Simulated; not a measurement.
Task: Rh (fcc (Cu type), Fm-3m) is relaxed with plane-wave PAW PBEsol. What lattice parameters of the conventional cell result?

Result: a = 3.780 Å.

Measured, for comparison: a (Å) 3.794 [static lattice; 0 K; as given in Daniel Mejia-Rodriguez, S. B. Trickey, Physical review. B. (2018), arXiv:1807.09216] against 3.780. The calculation is for a static lattice.

The cell was relaxed with PBEsol under the symmetry of its start. The run is not spin-polarised.

Potentials: the earlier of the program's two PAW sets. The files were generated under PBE; for other functionals the program regenerates the frozen cores, and for LDA and PBEsol the local potential too.
